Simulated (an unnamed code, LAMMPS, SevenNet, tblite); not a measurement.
## Equilibrium lattice constant a of cuprite Ag2O: levels of theory against measurement

Reference value: 4.745 Å (measured, 15 K, zero-point motion not removed; as tabulated in Gupta et al. (2014), arXiv:1311.4701).

| level (code) | value (Å) | difference (%) |
|---|---|---|
| ionic model woodley1999 (rigid ions, LAMMPS) | 4.720 | -0.53 |
| IPEA1-xTB (tblite) | 4.828 | +1.75 |
| SevenNet-l3i5 | 4.843 | +2.07 |
| LDA (unnamed code) | 4.637 | -2.28 |
| PBE (unnamed code) | 4.812 | +1.41 |

Leaving aside ionic model woodley1999 (such potentials are often fitted to it), IPEA1-xTB (doubt noted below): Of the ranked levels PBE (+1.41 %) comes nearest. Once the reference is moved by up to 0.33 % (a margin picked here for doubts on the reference and the settings, and for temperature and zero-point motion) and values within 0.10 % count as equal, the farthest can be LDA (-2.28 %) or SevenNet-l3i5 (+2.07 %). None of the ranked levels lands within 1 %.

The measured value isn't corrected to a static lattice, so vibrations enter the comparison. A static lattice is as a rule a little smaller than the measured one, but cuprite Ag2O shrinks on heating, so that rule needn't hold here.  IPEA1-xTB: this parameter set was refitted to ionisation energies, not structures. IPEA1-xTB, PBE: the gap of the solid is closed in this run. IPEA1-xTB: the run uses a supercell at the zone centre in place of a k mesh. The unnamed code's density-functional and Hartree–Fock values are scalar-relativistic unless marked +SOC, with PAW data made under PBE.

Empirical potentials (ionic model woodley1999) are fitted to chosen data: where that held the value shown, agreement is built in, and what lay outside the fit can be far off. Machine-learned potentials (SevenNet-l3i5) are trained on DFT data: a solid inside that data is no test of them.

Differences are worked out from the printed values.

The unnamed code is an electronic-structure program.
